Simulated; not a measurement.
With PBE+D3(BJ) in a plane-wave PAW code, CaI$_{2}$ in the CdI2 type structure (P-3m1) relaxes to a = 4.433 Å, c = 6.923 Å. Ca has 6 nearest neighbours from 3.12 Å (octahedral); I has 3 nearest neighbours from 3.12 Å (trigonal pyramidal). Against the elements it lies at -159 kJ/mol of atoms, with no fitted shifts.

It is gapped at this level: 3.42 eV (indirect). The valence maximum lies at Γ and the conduction minimum at M (3 equivalent valleys). The screened hybrid HSE06 puts the gap at 4.49 eV. Gap from PBE+D3(BJ) with spin–orbit coupling: 3.12 eV. The electron mass is 0.33, 1.3, 3.1 mₑ (principal values). The hole mass is 0.29, 1.7, 1.7 mₑ (principal values).

An equation-of-state fit gives a bulk modulus of 12.9 GPa. The relaxed-ion elastic constants in GPa are C11 = 31.4, C12 = 8.4, C13 = 7.3, C14 = -2.7, C33 = 18.9, C44 = 5.9. The elastic constants imply a Debye temperature near 134 K. Perturbation theory gives ε∞ = 3.98 (xx = yy), 3.71 (zz). Letting the ions move raises it to ε0 = 6.89 (xx = yy), 4.43 (zz). Born charges are Ca +2.16, I -1.08 e. The phonon dispersion is stable (no imaginary branch). Without the LO–TO term the highest mode at Γ lies at 208 cm⁻¹. Bader charges are Ca +1.46, I -0.73 e.

Measured, for comparison: ΔH_f (eV/atom) -1.85 [room temperature; 298 K; as given in Amanda Wang, Ryan Kingsbury, Matthew McDermott et al., Scientific Reports (2021), doi:10.1038/s41598-021-94550-5] against -1.65. The calculation is for a static lattice.

The workflow started from a Materials Project entry (that database holds measured and hypothetical structures alike); the Crystallography Open Database files this formula in space group No. 164, but the cells were not matched. Its standing as an ambient phase is unchecked. The PBE+D3(BJ) relaxation kept the symmetry of its start. The references are the lowest solids computed at this level, not always the standard phases. Scalar-relativistic: spin–orbit coupling is off unless named, which matters more the heavier the elements.

Potentials: the later of the program's two PAW sets.
